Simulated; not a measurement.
**AlH₂− (singlet): one geometry, many settings at scale of all distances = 1.778**

Aim: run AlH₂− (singlet) at one geometry under a spread of methods and options, and see what each costs and gives.

Method: the settings change from run to run; program: unnamed code, Gaussian basis.

17 further runs of the same task are left out: 1 for a mislabelled method, 12 that didn't finish, 4 set aside as unsound or not needed.

**1. The system**

The geometry derives from a PBE0/def2-TZVPD stationary point (not a proven minimum). All distances are scaled together.

3 atoms, charge -1, spin multiplicity 1.

Atoms are counted from 1 here; the program's logs count them from 0.

No contacts short enough for the rule that draws bonds.

**2. BCCD on RHF/aug-cc-pVDZ**

File in.yaml:

```yaml
crystal:
  periodic: [false, false, false]
  atoms:
    - {symbol: Al, position_ang: [0.000000, -0.144104, 0.000000]}
    - {symbol: H, position_ang: [0.000000, 1.928760, -2.192062]}
    - {symbol: H, position_ang: [0.000000, 1.928761, 2.192061]}
basis:
  gaussian: {orbitals: aug-cc-pVDZ}
total_charge: -1
magnetization: {spin_polarized: false}
correlation: {method: bccd, electrons: valence}
scf: {lower_state_search: light}
```

Launch:

```sh
dft run in.yaml --threads 1 --pin off --events-out ev --progress --plain --max-ram 2393MiB
```

What it wrote, shortened:

```text
Functional definition: HF
  name "HF"
  cite "Fock, Z. Phys. 61, 126 (1930) doi:10.1007/BF01340294"
  parent pbe
[...]
439 factors; integrals over basis functions are off by at most 5.2e-4 eV
[...]
mean field -6609.79172876 eV, -242.9053657540 hartree, gradient 7.5e-7 eV, S^2 0.000000; 0 other end points of the search recorded, 0 dependent functions left out; unrestricted orbitals would lower it
5 core orbitals not correlated: weight in the atoms' cores, before any rotation towards them, 1.000 or more for the frozen orbitals, at most 0.000 for the correlated occupied ones
reference -6609.79172876 eV, -242.9053657540 hartree; 3, 3 occupied and 37, 37 virtual orbitals, 439 factors
second order -2.35932528 eV of doubles, -0.00000000 eV of singles
cycle   1  -2.98830886 eV  change   -6.3e-1 eV  update   1.1e-1
[...]
cycle  14  -3.38840123 eV  change   -1.6e-6 eV  update   1.3e-6
Total energy: -6613.18012999 eV, -243.0298872025 hartree
```

It took 0.57 s on 1 thread of Arm Neoverse V1, shared host.

From the report: correlation -3.3884 eV; largest double amplitude 0.08.

**3. CISD/pcseg-2**

File in.yaml:

```yaml
crystal:
  periodic: [false, false, false]
  atoms:
    - {symbol: Al, position_ang: [0.000000, -0.144104, 0.000000]}
    - {symbol: H, position_ang: [0.000000, 1.928760, -2.192062]}
    - {symbol: H, position_ang: [0.000000, 1.928761, 2.192061]}
basis:
  gaussian: {orbitals: pcseg-2}
total_charge: -1
correlation: {active_space: {ras: {orbitals: [3, 0, 54], electrons: 6, max_holes: 2, max_particles: 2}, fixed_orbitals: true}}
accuracy: high
output: {forces: true}
```

Same command.

What it wrote, shortened:

```text
Functional definition: HF
  name "HF"
  cite "Fock, Z. Phys. 61, 126 (1930) doi:10.1007/BF01340294"
  parent pbe
[...]
785 factors; integrals over basis functions are off by at most 2.9e-9 eV
[...]
mean field -6609.65551917 eV, -242.9003601441 hartree, gradient 2.4e-8 eV, S^2 0.000000; 0 other end points of the search recorded, 0 dependent functions left out
reference -6609.65551917 eV, -242.9003601441 hartree; 8, 8 occupied and 54, 54 virtual orbitals, 785 factors
state -6612.55607414 eV, -243.0069535732 hartree
[...]
Total energy: -6612.55607414 eV, -243.0069535732 hartree
Atom 0 at     0.000000    -0.144104     0.000000 Å, force     0.000000     1.754871    -0.000000 eV/Å
Atom 1 at     0.000000     1.928760    -2.192062 Å, force    -0.000000    -0.877435     0.758593 eV/Å
Atom 2 at     0.000000     1.928761     2.192061 Å, force     0.000000    -0.877436    -0.758593 eV/Å
Dipole moment:     0.000000    -1.871105     0.000000 e Å
```

It took 3.4 s on 1 thread of Arm Neoverse V1, shared host; peak memory 0.35 GiB.

From the report: 9,779 determinants.

**4. CCSDT/6-31G***

File in.yaml:

```yaml
crystal:
  periodic: [false, false, false]
  atoms:
    - {symbol: Al, position_ang: [0.000000, -0.144104, 0.000000]}
    - {symbol: H, position_ang: [0.000000, 1.928760, -2.192062]}
    - {symbol: H, position_ang: [0.000000, 1.928761, 2.192061]}
basis:
  gaussian: {orbitals: "6-31G*"}
total_charge: -1
magnetization: {spin_polarized: true, initial_magnetization: 0}
hamiltonian: {xc: {name: PBE}}
correlation: {method: ccsdt, electrons: outside_noble_gas}
```

Same command.

What it wrote, shortened:

```text
Functional definition: PBE
  name "PBE"
  cite "Perdew, Burke & Ernzerhof, Phys. Rev. Lett. 77, 3865 (1996) doi:10.1103/PhysRevLett.77.3865"
  parent pbe
[...]
377 factors; integrals over basis functions are off by at most 1.3e-7 eV
[...]
mean field -6620.79695737 eV, -243.3098004461 hartree, gradient 4.4e-6 eV, S^2 0.000000; 16 other end points of the search recorded, 0 dependent functions left out
5 core orbitals not correlated: weight in the atoms' cores, before any rotation towards them, 1.000 or more for the frozen orbitals, at most 0.000 for the correlated occupied ones
reference -6608.00646457 eV, -242.8397585055 hartree; 3, 3 occupied and 15, 15 virtual orbitals, 377 factors
second order -2.16947725 eV of doubles, -0.35870144 eV of singles
cycle   1  -2.75690432 eV  change   -2.6e-1 eV  update   1.4e-1
[...]
cycle  18  -3.38042016 eV  change   -1.5e-7 eV  update   2.8e-7
Total energy: -6611.38688474 eV, -242.9639866552 hartree
```

Wall time 4.4 s (1 thread of Arm Neoverse V1, shared host).

From the report: ⟨S²⟩ of the determinant 0.000 (pure singlet: 0.00); correlation -3.3804 eV; T1 0.019; largest double amplitude 0.17. The orbitals are Kohn-Sham ones, so correlation energy and T1 don't compare with those on Hartree-Fock orbitals.

**5. NEVPT2(6,7)/cc-pVDZ**

File in.yaml:

```yaml
crystal:
  periodic: [false, false, false]
  atoms:
    - {symbol: Al, position_ang: [0.000000, -0.144104, 0.000000]}
    - {symbol: H, position_ang: [0.000000, 1.928760, -2.192062]}
    - {symbol: H, position_ang: [0.000000, 1.928761, 2.192061]}
basis:
  gaussian: {orbitals: cc-pVDZ, fitting: {mean_field: def2-universal-jkfit}}
total_charge: -1
correlation: {method: sc_nevpt2, electrons: outside_noble_gas, active_space: {window: {electrons: 6, orbitals: 7}, states: [{multiplicity: 1, weights: [1, 0.5, 1]}], root: 0}}
output: {forces: true}
```

The command is unchanged.

What it wrote, shortened:

```text
Functional definition: HF
  name "HF"
  cite "Fock, Z. Phys. 61, 126 (1930) doi:10.1007/BF01340294"
  parent pbe
[...]
164 factors; integrals over basis functions are off by at most 6.2e-1 eV
[...]
mean field -6609.30634396 eV, -242.8875281916 hartree, gradient 8.1e-7 eV, S^2 0.000000; 6 other end points of the search recorded, 0 dependent functions left out; unrestricted orbitals would lower it
reference -6609.30634396 eV, -242.8875281916 hartree; 8, 8 occupied and 20, 20 virtual orbitals, 164 factors
state -6611.30235344 eV, -242.9608801873 hartree
state -6609.90404797 eV, -242.9094934092 hartree
state -6609.83403961 eV, -242.9069206492 hartree
state -6611.30235344 eV, -242.9608801873 hartree; corrected -6612.15666479 eV, -242.9922755504 hartree
state -6609.90404797 eV, -242.9094934092 hartree; corrected -6610.91949578 eV, -242.9468104277 hartree
state -6609.83403961 eV, -242.9069206492 hartree; corrected -6610.80510758 eV, -242.9426067390 hartree
[...]
Total energy: -6612.15666479 eV, -242.9922755504 hartree
Atom 0 at     0.000000    -0.144104     0.000000 Å, force     0.000000     1.596594    -0.000000 eV/Å
Atom 1 at     0.000000     1.928760    -2.192062 Å, force    -0.000000    -0.798297     0.760490 eV/Å
Atom 2 at     0.000000     1.928761     2.192061 Å, force     0.000000    -0.798297    -0.760490 eV/Å
Dipole moment:     0.000000    -1.182290     0.000000 e Å
```

It took 8.5 s on 1 thread of Arm Neoverse V1, shared host.

From the report: 317 determinants; active occupations (of the averaged states) 1.95, 1.63, 1.49, 0.61, 0.16, 0.15, 0.01.

**6. All runs side by side**

```tsv
level	correlated	functions	energy (eV)	time
BCCD on RHF/aug-cc-pVDZ	valence	45	-6613.1801	0.57 s
CISD/pcseg-2	outside noble gas	62	-6612.5561	3.4 s
CCSDT/6-31G* (on PBE orbitals)	outside noble gas	23	-6611.3869	4.4 s
NEVPT2(6,7)/cc-pVDZ (lowest root of an average)	outside noble gas	28	-6612.1567	8.5 s
```

**7. Outcome**

```
quantity                                                   value
    runs                                                       4
quickest                         BCCD on RHF/aug-cc-pVDZ, 0.57 s
 slowest  NEVPT2(6,7)/cc-pVDZ (lowest root of an average), 8.5 s
```

In words: Total energies in different bases, with other cores or another treatment of relativity can't be set against each other. NEVPT2(6,7)/cc-pVDZ (lowest root of an average) took 15 times as long as BCCD on RHF/aug-cc-pVDZ; the jobs differ in more than the method.
